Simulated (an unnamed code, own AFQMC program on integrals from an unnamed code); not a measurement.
**BN+ (quartet): AFQMC on the coupled-cluster ladder, cc-pVDZ**

How near does AFQMC come to the top of the ladder for BN+ (quartet)?

Program: unnamed code, Gaussian basis, and an in-house AFQMC program on its integrals; all values are calculated. Level of theory: cc-pVDZ, frozen cores. These are calculated values, not measurements.

To be run: Full CI; PBE (unrestricted); r2SCAN (unrestricted); PBE0 (unrestricted); B3LYP (unrestricted); wB97M-V (unrestricted); B2PLYP (unrestricted); CCSD(T) on UHF; Full CI; Full CI (sextet); CCSDT(Q) on UHF; CCSD(T) on UHF; CCSD(T) on UHF; Phaseless AFQMC, CISD trial on UHF; Phaseless AFQMC, single-determinant trial on UHF; Free-projection AFQMC, CISD trial on UHF; Free-projection AFQMC, CISD trial on UHF.

3 further runs of the same task are left out: 3 that didn't finish.

### 1 The geometry

The geometry is a PBE0/def2-TZVP stationary point (not a proven minimum) of the parent state, kept for this charge and spin.

2 atoms, charge 1, spin multiplicity 4.

Atoms are counted from 1 here; the program's logs count them from 0.

Bond lengths: B1–N2 1.442 Å.

### 2 Full CI

in.yaml reads:

```yaml
crystal:
  periodic: [false, false, false]
  atoms:
    - {symbol: B, position_ang: [0.000000, 0.000000, 0.000000]}
    - {symbol: N, position_ang: [0.000000, 0.000000, 1.441900]}
basis:
  gaussian: {orbitals: cc-pVDZ}
total_charge: 1
magnetization: {spin_polarized: false, initial_magnetization: 3}
correlation: {method: fci, electrons: outside_noble_gas}
```

On the command line:

```bash
dft run in.yaml --threads 1 --pin off --events-out ev --progress --plain --max-ram 1843MiB
```

Standard output:

```text
Functional definition: HF
  name "HF"
  cite "Fock, Z. Phys. 61, 126 (1930) doi:10.1007/BF01340294"
  parent pbe
  exchange = exact_x
  correlation = 0
490 factors; integrals over basis functions are off by at most 1.6e-7 eV
mean field evaluation 1: about -2138.3669 eV, gradient 1.9e1 eV
mean field evaluation 2: about -2138.3687 eV, gradient 1.9e1 eV
mean field evaluation 4: about -2139.9330 eV, gradient 3.9e0 eV
mean field evaluation 8: about -2140.0733 eV, gradient 1.3e-3 eV
mean field evaluation 16: about -2137.9137 eV, gradient 5.2e-4 eV
mean field -2140.07332227 eV, -78.6462439997 hartree, gradient 1.2e-6 eV, S^2 3.750000; 3 other end points of the search recorded, 0 dependent functions left out
mean field evaluation 32: about -2140.1797 eV, gradient 8.7e-1 eV
2 core orbitals not correlated: weight in the atoms' cores, before any rotation towards them, 1.000 or more for the frozen orbitals, at most 0.000 for the correlated occupied ones
reference -2140.07332227 eV, -78.6462439997 hartree; 5, 2 occupied and 21, 24 virtual orbitals, 490 factors
state -2144.46437928 eV, -78.8076123685 hartree
Total energy: -2144.46437928 eV, -78.8076123685 hartree
```

Wall time 2.8 min (1 thread of Arm Neoverse V1, shared host); peak memory 0.81 GiB.

From the report: 5,352,180 determinants, symmetry A2.

### 3 PBE (unrestricted)

in.yaml, as its differences from that of step 2:

```diff
@@ -8,3 +8,4 @@
 total_charge: 1
-magnetization: {spin_polarized: false, initial_magnetization: 3}
-correlation: {method: fci, electrons: outside_noble_gas}
+magnetization: {spin_polarized: true, initial_magnetization: 3}
+hamiltonian: {xc: {name: PBE}}
+output: {orbitals: {seedname: orbitals}}
```

The command is unchanged.

Standard output:

```text
Functional definition: PBE
  name "PBE"
  cite "Perdew, Burke & Ernzerhof, Phys. Rev. Lett. 77, 3865 (1996) doi:10.1103/PhysRevLett.77.3865"
  parent pbe
  parameter kappa = 0.804
  parameter beta = 0.06672455060314922
  exchange = pbe_x(kappa = kappa, mu = beta*pi^2/3)
  correlation = pbe_c(beta = beta)
269 factors; integrals over basis functions are off by at most 1.0e-3 eV
mean field evaluation 1: about -2139.8925 eV, gradient 3.6e1 eV
mean field evaluation 2: about -2087.1947 eV, gradient 8.5e1 eV
mean field evaluation 4: about -2146.9260 eV, gradient 1.8e0 eV
mean field evaluation 8: about -2146.9463 eV, gradient 3.0e-2 eV
mean field -2146.94631729 eV, -78.8988219080 hartree, gradient 5.9e-5 eV, S^2 3.752266; 0 other end points of the search recorded, 0 dependent functions left out
reference -2146.94634089 eV, -78.8988227751 hartree; 7, 4 occupied and 21, 24 virtual orbitals, 269 factors
Total energy: -2146.94634089 eV, -78.8988227751 hartree
```

Run time: 0.39 s. Hardware: 1 thread of Arm Neoverse V1, shared host; peak memory 0.26 GiB.

From the report: ⟨S²⟩ of the determinant 3.752 (pure quartet: 3.75).

### 4 r2SCAN (unrestricted)

in.yaml, as its differences from that of step 3:

```diff
@@ -9,3 +9,2 @@
 magnetization: {spin_polarized: true, initial_magnetization: 3}
-hamiltonian: {xc: {name: PBE}}
-output: {orbitals: {seedname: orbitals}}
+hamiltonian: {xc: {name: r2SCAN}}
```

The command is unchanged.

Standard output:

```text
Functional definition: r2SCAN
  name "r2SCAN"
  cite "Furness, Kaplan, Ning, Perdew & Sun, J. Phys. Chem. Lett. 11, 8208 (2020) doi:10.1021/acs.jpclett.0c02405"
  cite "Furness, Kaplan, Ning, Perdew & Sun, J. Phys. Chem. Lett. 11, 9248 (2020) doi:10.1021/acs.jpclett.0c03077"
  parent r2scan
  parameter k0 = 0.174
  parameter k1 = 0.065
  parameter a1 = 4.9479
  exchange = r2scan_x(k0 = k0, k1 = k1, a1 = a1)
  correlation = r2scan_c
269 factors; integrals over basis functions are off by at most 1.0e-3 eV
mean field evaluation 1: about -2142.8647 eV, gradient 3.3e1 eV
mean field evaluation 2: about -2102.0212 eV, gradient 7.8e1 eV
mean field evaluation 4: about -2148.7045 eV, gradient 1.0e0 eV
mean field evaluation 8: about -2148.7114 eV, gradient 7.9e-3 eV
mean field evaluation 16: about -2147.5011 eV, gradient 7.7e0 eV
mean field -2148.71141251 eV, -78.9636879609 hartree, gradient 1.8e-5 eV, S^2 3.754627; 1 other end points of the search recorded, 0 dependent functions left out
reference -2148.71141990 eV, -78.9636882326 hartree; 7, 4 occupied and 21, 24 virtual orbitals, 269 factors
Total energy: -2148.71141990 eV, -78.9636882326 hartree
```

Run time: 0.96 s. Hardware: 1 thread of Arm Neoverse V1, shared host; peak memory 0.26 GiB.

From the report: ⟨S²⟩ of the determinant 3.755 (pure quartet: 3.75).

### 5 PBE0 (unrestricted)

in.yaml, as its differences from that of step 4:

```diff
@@ -9,2 +9,3 @@
 magnetization: {spin_polarized: true, initial_magnetization: 3}
-hamiltonian: {xc: {name: r2SCAN}}
+hamiltonian: {xc: {name: PBE0}}
+output: {orbitals: {seedname: orbitals}}
```

The command is unchanged.

Standard output:

```text
Functional definition: PBE0
  name "PBE0"
  cite "Adamo & Barone, J. Chem. Phys. 110, 6158 (1999) doi:10.1063/1.478522"
  cite "Perdew, Burke & Ernzerhof, Phys. Rev. Lett. 77, 3865 (1996) doi:10.1103/PhysRevLett.77.3865"
  parent pbe
  parameter a = 0.25
  parameter kappa = 0.804
  parameter beta = 0.06672455060314922
  exchange = (1 - a)*pbe_x(kappa = kappa, mu = beta*pi^2/3) + a*exact_x
  correlation = pbe_c(beta = beta)
269 factors; integrals over basis functions are off by at most 1.0e-3 eV
mean field evaluation 1: about -2142.0143 eV, gradient 3.1e1 eV
mean field evaluation 2: about -2119.4810 eV, gradient 6.6e1 eV
mean field evaluation 4: about -2147.1981 eV, gradient 6.2e-1 eV
mean field evaluation 8: about -2147.2014 eV, gradient 2.2e-2 eV
mean field -2147.20142850 eV, -78.9081970718 hartree, gradient 6.0e-5 eV, S^2 3.753208; 0 other end points of the search recorded, 0 dependent functions left out
reference -2147.20144616 eV, -78.9081977211 hartree; 7, 4 occupied and 21, 24 virtual orbitals, 269 factors
Total energy: -2147.20144616 eV, -78.9081977211 hartree
```

Wall time 0.39 s (1 thread of Arm Neoverse V1, shared host); peak memory 0.26 GiB.

From the report: ⟨S²⟩ of the determinant 3.753 (pure quartet: 3.75).

### 6 B3LYP (unrestricted)

in.yaml, as its differences from that of step 5:

```diff
@@ -9,3 +9,2 @@
 magnetization: {spin_polarized: true, initial_magnetization: 3}
-hamiltonian: {xc: {name: PBE0}}
-output: {orbitals: {seedname: orbitals}}
+hamiltonian: {xc: {name: B3LYP}}
```

The command is unchanged.

Standard output, cut to the lines that bear on the results:

```text
Functional definition: B3LYP
  name "B3LYP"
  cite "Stephens, Devlin, Chabalowski & Frisch, J. Phys. Chem. 98, 11623 (1994) doi:10.1021/j100096a001"
  cite "Becke, Phys. Rev. A 38, 3098 (1988) doi:10.1103/PhysRevA.38.3098"
  cite "Lee, Yang & Parr, Phys. Rev. B 37, 785 (1988) doi:10.1103/PhysRevB.37.785"
  cite "Vosko, Wilk & Nusair, Can. J. Phys. 58, 1200 (1980) doi:10.1139/p80-159"
[...]
269 factors; integrals over basis functions are off by at most 1.0e-3 eV
[...]
mean field -2149.88657498 eV, -79.0068743851 hartree, gradient 5.3e-5 eV, S^2 3.753248; 0 other end points of the search recorded, 0 dependent functions left out
reference -2149.88671702 eV, -79.0068796051 hartree; 7, 4 occupied and 21, 24 virtual orbitals, 269 factors
Total energy: -2149.88671702 eV, -79.0068796051 hartree
```

It took 0.39 s on 1 thread of Arm Neoverse V1, shared host; peak memory 0.26 GiB.

From the report: ⟨S²⟩ of the determinant 3.753 (pure quartet: 3.75).

### 7 wB97M-V (unrestricted)

in.yaml, as its differences from that of step 6:

```diff
@@ -9,2 +9,3 @@
 magnetization: {spin_polarized: true, initial_magnetization: 3}
-hamiltonian: {xc: {name: B3LYP}}
+hamiltonian: {xc: {name: wB97M-V}}
+output: {orbitals: {seedname: orbitals}}
```

The command is unchanged.

Standard output, cut to the lines that bear on the results:

```text
Functional definition: wB97M-V
  name "wB97M-V"
  cite "Mardirossian & Head-Gordon, J. Chem. Phys. 144, 214110 (2016) doi:10.1063/1.4952647"
  cite "Becke, J. Chem. Phys. 107, 8554 (1997) doi:10.1063/1.475007"
  cite "Vydrov & Van Voorhis, J. Chem. Phys. 133, 244103 (2010) doi:10.1063/1.3521275"
  # Of w^i u^j: cxij and so on, Table III.
[...]
  gx(w, u) = 1 - cx + cx01*u + cx10*w
  gss(w, u) = css00 + css04*u^4 + css10*w + css20*w^2 + css43*w^4*u^3
  gos(w, u) = cos00 + cos10*w + (cos20 + cos21*u)*w^2 + (cos60 + cos61*u)*w^6
[...]
      + integral(e_c_pw_mod_opposite_spin*gos(b97_w_opposite, b97_u_opposite)) + vv10(b, c)
269 factors; integrals over basis functions are off by at most 1.0e-3 eV
76 factors; integrals over basis functions are off by at most 1.1e-5 eV
[...]
mean field -2149.31840945 eV, -78.9859946870 hartree, gradient 1.1e-5 eV, S^2 3.753348; 0 other end points of the search recorded, 0 dependent functions left out
reference -2149.31843306 eV, -78.9859955548 hartree; 7, 4 occupied and 21, 24 virtual orbitals, 269 factors
Total energy: -2149.31843306 eV, -78.9859955548 hartree
```

It took 1.4 s on 1 thread of Arm Neoverse V1, shared host; peak memory 0.26 GiB.

From the report: ⟨S²⟩ of the determinant 3.753 (pure quartet: 3.75).

### 8 B2PLYP (unrestricted)

in.yaml, as its differences from that of step 7:

```diff
@@ -9,3 +9,3 @@
 magnetization: {spin_polarized: true, initial_magnetization: 3}
-hamiltonian: {xc: {name: wB97M-V}}
-output: {orbitals: {seedname: orbitals}}
+hamiltonian: {xc: {name: B2PLYP}}
+correlation: {electrons: outside_noble_gas}
```

Launched as before.

Standard output, cut to the lines that bear on the results:

```text
Functional definition: B2PLYP
  name "B2PLYP"
  cite "Grimme, J. Chem. Phys. 124, 034108 (2006) doi:10.1063/1.2148954"
  cite "Becke, Phys. Rev. A 38, 3098 (1988) doi:10.1103/PhysRevA.38.3098"
  cite "Lee, Yang & Parr, Phys. Rev. B 37, 785 (1988) doi:10.1103/PhysRevB.37.785"
[...]
269 factors; integrals over basis functions are off by at most 1.0e-3 eV
[...]
mean field -2146.70879252 eV, -78.8900930336 hartree, gradient 2.7e-6 eV, S^2 3.755450; 0 other end points of the search recorded, 0 dependent functions left out
2 core orbitals not correlated: weight in the atoms' cores, before any rotation towards them, 1.000 or more for the frozen orbitals, at most 0.000 for the correlated occupied ones
reference -2146.70888232 eV, -78.8900963337 hartree; 5, 2 occupied and 21, 24 virtual orbitals, 269 factors
second order -4.37101816 eV of doubles, -0.00000000 eV of singles
Total energy: -2147.88905722 eV, -78.9334669614 hartree
```

Run time: 0.45 s. Hardware: 1 thread of Arm Neoverse V1, shared host; peak memory 0.26 GiB.

From the report: ⟨S²⟩ of the determinant 3.755 (pure quartet: 3.75).

### 9 CCSD(T) on UHF

in.yaml, as its differences from that of step 8:

```diff
@@ -9,3 +9,2 @@
 magnetization: {spin_polarized: true, initial_magnetization: 3}
-hamiltonian: {xc: {name: B2PLYP}}
-correlation: {electrons: outside_noble_gas}
+correlation: {method: ccsd_t, electrons: outside_noble_gas, hamiltonian_folder: ham}
```

Same command.

Standard output, cut to the lines that bear on the results:

```text
Functional definition: HF
  name "HF"
  cite "Fock, Z. Phys. 61, 126 (1930) doi:10.1007/BF01340294"
  parent pbe
[...]
269 factors; integrals over basis functions are off by at most 1.0e-3 eV
[...]
mean field -2140.21116412 eV, -78.6513095940 hartree, gradient 1.6e-6 eV, S^2 3.759726; 1 other end points of the search recorded, 0 dependent functions left out
determinant -2140.21116412 eV, -78.6513095940 hartree, with singles and doubles -2144.27409257 eV, -78.8006194607 hartree
determinant -2138.04218364 eV, -78.5716010318 hartree, with singles and doubles -2142.25657557 eV, -78.7264770784 hartree
2 core orbitals not correlated: weight in the atoms' cores, before any rotation towards them, 1.000 or more for the frozen orbitals, at most 0.000 for the correlated occupied ones
reference -2140.21116412 eV, -78.6513095940 hartree; 5, 2 occupied and 21, 24 virtual orbitals, 269 factors
second order -3.34986261 eV of doubles, -0.00000000 eV of singles
cycle   1  -4.06491660 eV  change   -2.0e-3 eV  update   2.4e-3
[...]
cycle   7  -4.06840536 eV  change   -8.9e-7 eV  update   7.6e-6
perturbative correction -0.14071538 eV, -0.0051711948 hartree
Total energy: -2144.42028486 eV, -78.8059919282 hartree
```

Run time: 0.48 s. Hardware: 1 thread of Arm Neoverse V1, shared host; peak memory 0.26 GiB.

From the report: ⟨S²⟩ of the determinant 3.760 (pure quartet: 3.75); correlation -4.2091 eV; T1 0.036; largest double amplitude 0.05.

This run also writes the integrals to the folder ham.

### 10 Full CI

in.yaml reads:

```yaml
hamiltonian:
  integrals:
    folder: ../ham
correlation: {method: fci}
```

Launched as before.

Standard output:

```text
Functional definition: HF
  name "HF"
  cite "Fock, Z. Phys. 61, 126 (1930) doi:10.1007/BF01340294"
  parent pbe
  exchange = exact_x
  correlation = 0
reference -2140.21116412 eV, -78.6513095940 hartree; 5, 2 occupied and 21, 24 virtual orbitals, 269 factors
state -2144.46582809 eV, -78.8076656113 hartree
Total energy: -2144.46582809 eV, -78.8076656113 hartree
```

Wall time 9.4 min (1 thread of Arm Neoverse V1, shared host); peak memory 0.81 GiB.

From the report: 5,352,180 determinants.

### 11 Full CI (sextet)

in.yaml reads:

```yaml
crystal:
  periodic: [false, false, false]
  atoms:
    - {symbol: B, position_ang: [0.000000, 0.000000, 0.000000]}
    - {symbol: N, position_ang: [0.000000, 0.000000, 1.441900]}
basis:
  gaussian: {orbitals: cc-pVDZ}
total_charge: 1
magnetization: {spin_polarized: false, initial_magnetization: 5}
correlation: {method: fci, electrons: outside_noble_gas}
```

Launched as before.

Standard output:

```text
Functional definition: HF
  name "HF"
  cite "Fock, Z. Phys. 61, 126 (1930) doi:10.1007/BF01340294"
  parent pbe
  exchange = exact_x
  correlation = 0
492 factors; integrals over basis functions are off by at most 2.1e-7 eV
mean field evaluation 1: about -2134.8781 eV, gradient 1.0e1 eV
mean field evaluation 2: about -2134.8817 eV, gradient 1.0e1 eV
mean field evaluation 4: about -2135.9822 eV, gradient 1.1e0 eV
mean field evaluation 8: about -2135.9983 eV, gradient 4.4e-4 eV
mean field evaluation 16: about -2135.9983 eV, gradient 3.9e-6 eV
mean field -2135.99825019 eV, -78.4964878628 hartree, gradient 1.4e-6 eV, S^2 8.750000; 2 other end points of the search recorded, 0 dependent functions left out
mean field evaluation 32: about -2136.0629 eV, gradient 4.8e-1 eV
2 core orbitals not correlated: weight in the atoms' cores, before any rotation towards them, 1.000 or more for the frozen orbitals, at most 0.000 for the correlated occupied ones
reference -2135.99825019 eV, -78.4964878628 hartree; 6, 1 occupied and 20, 25 virtual orbitals, 492 factors
state -2138.72542893 eV, -78.5967098332 hartree
Total energy: -2138.72542893 eV, -78.5967098332 hartree
```

Wall time 75 s (1 thread of Arm Neoverse V1, shared host); peak memory 0.42 GiB.

From the report: 1,496,572 determinants, symmetry B2.

### 12 CCSDT(Q) on UHF

in.yaml, as its differences from that of step 11:

```diff
@@ -8,3 +8,3 @@
 total_charge: 1
-magnetization: {spin_polarized: false, initial_magnetization: 5}
-correlation: {method: fci, electrons: outside_noble_gas}
+magnetization: {spin_polarized: true, initial_magnetization: 3}
+correlation: {method: ccsdt_q, electrons: outside_noble_gas}
```

Launched as before.

Standard output, cut to the lines that bear on the results:

```text
Functional definition: HF
  name "HF"
  cite "Fock, Z. Phys. 61, 126 (1930) doi:10.1007/BF01340294"
  parent pbe
[...]
490 factors; integrals over basis functions are off by at most 1.6e-7 eV
[...]
mean field -2140.21118343 eV, -78.6513103039 hartree, gradient 1.6e-6 eV, S^2 3.759726; 1 other end points of the search recorded, 0 dependent functions left out
determinant -2140.21118343 eV, -78.6513103039 hartree, with singles and doubles -2144.27410682 eV, -78.8006199844 hartree
determinant -2138.04220208 eV, -78.5716017095 hartree, with singles and doubles -2142.25658912 eV, -78.7264775764 hartree
2 core orbitals not correlated: weight in the atoms' cores, before any rotation towards them, 1.000 or more for the frozen orbitals, at most 0.000 for the correlated occupied ones
reference -2140.21118343 eV, -78.6513103039 hartree; 5, 2 occupied and 21, 24 virtual orbitals, 490 factors
second order -3.34986129 eV of doubles, -0.00000000 eV of singles
cycle   1  -3.78208901 eV  change   -4.3e-1 eV  update   7.5e-2
[...]
cycle  18  -4.24546391 eV  change    6.1e-7 eV  update   4.4e-7
perturbative correction -0.01183817 eV, -0.0004350449 hartree
Total energy: -2144.46848552 eV, -78.8077632698 hartree
```

Wall time 3 s (1 thread of Arm Neoverse V1, shared host); peak memory 0.26 GiB.

From the report: ⟨S²⟩ of the determinant 3.760 (pure quartet: 3.75); correlation -4.2573 eV; T1 0.040; largest double amplitude 0.07.

### 13 CCSD(T) on UHF

in.yaml reads:

```yaml
crystal:
  periodic: [false, false, false]
  atoms:
    - {symbol: B, position_ang: [0.000000, 0.000000, 0.000000]}
    - {symbol: N, position_ang: [0.000000, 0.000000, 1.441900]}
basis:
  gaussian: {orbitals: def2-TZVPP}
total_charge: 1
magnetization: {spin_polarized: true, initial_magnetization: 3}
correlation: {method: ccsd_t, electrons: outside_noble_gas}
```

The command is unchanged.

Standard output, cut to the lines that bear on the results:

```text
Functional definition: HF
  name "HF"
  cite "Fock, Z. Phys. 61, 126 (1930) doi:10.1007/BF01340294"
  parent pbe
[...]
394 factors; integrals over basis functions are off by at most 1.1e-3 eV
[...]
mean field -2140.71964065 eV, -78.6699957620 hartree, gradient 8.2e-6 eV, S^2 3.760760; 1 other end points of the search recorded, 0 dependent functions left out
determinant -2140.71964065 eV, -78.6699957620 hartree, with singles and doubles -2145.62379510 eV, -78.8502201140 hartree
determinant -2138.60131806 eV, -78.5921488427 hartree, with singles and doubles -2143.62336644 eV, -78.7767057165 hartree
2 core orbitals not correlated: weight in the atoms' cores, before any rotation towards them, 1.000 or more for the frozen orbitals, at most 0.000 for the correlated occupied ones
reference -2140.71964065 eV, -78.6699957620 hartree; 5, 2 occupied and 55, 58 virtual orbitals, 394 factors
second order -4.21739645 eV of doubles, -0.00000000 eV of singles
cycle   1  -4.85883178 eV  change   -4.3e-1 eV  update   2.0e-2
[...]
cycle  10  -4.88884135 eV  change    5.3e-6 eV  update   5.8e-6
perturbative correction -0.21024532 eV, -0.0077263729 hartree
Total energy: -2145.81872731 eV, -78.8573837405 hartree
```

Run time: 1.5 s. Hardware: 1 thread of Arm Neoverse V1, shared host; peak memory 0.26 GiB.

From the report: ⟨S²⟩ of the determinant 3.761 (pure quartet: 3.75); correlation -5.0991 eV; T1 0.033; largest double amplitude 0.05.

### 14 CCSD(T) on UHF

in.yaml, as its differences from that of step 13:

```diff
@@ -6,3 +6,3 @@
 basis:
-  gaussian: {orbitals: def2-TZVPP}
+  gaussian: {orbitals: "def2-QZVPP.json"}
 total_charge: 1
```

The command is unchanged.

Standard output, cut to the lines that bear on the results:

```text
Functional definition: HF
  name "HF"
  cite "Fock, Z. Phys. 61, 126 (1930) doi:10.1007/BF01340294"
  parent pbe
[...]
712 factors; integrals over basis functions are off by at most 9.6e-4 eV
[...]
mean field -2140.80171820 eV, -78.6730120562 hartree, gradient 4.6e-6 eV, S^2 3.760830; 3 other end points of the search recorded, 0 dependent functions left out
determinant -2140.80171820 eV, -78.6730120562 hartree, with singles and doubles -2146.05940074 eV, -78.8662283259 hartree
determinant -2138.68831431 eV, -78.5953458958 hartree, with singles and doubles -2144.04465679 eV, -78.7921878515 hartree
2 core orbitals not correlated: weight in the atoms' cores, before any rotation towards them, 1.000 or more for the frozen orbitals, at most 0.000 for the correlated occupied ones
reference -2140.80171820 eV, -78.6730120562 hartree; 5, 2 occupied and 107, 110 virtual orbitals, 712 factors
second order -4.56783637 eV of doubles, -0.00000000 eV of singles
cycle   1  -5.14281933 eV  change   -5.8e-1 eV  update   2.1e-2
[...]
cycle  10  -5.17737278 eV  change    4.4e-6 eV  update   7.5e-6
perturbative correction -0.23136979 eV, -0.0085026831 hartree
Total energy: -2146.21046077 eV, -78.8717796798 hartree
```

Run time: 9 s. Hardware: 1 thread of Arm Neoverse V1, shared host; peak memory 0.66 GiB.

From the report: ⟨S²⟩ of the determinant 3.761 (pure quartet: 3.75); correlation -5.4087 eV; T1 0.032; largest double amplitude 0.05.

(Part 1 of 2 ends here.)
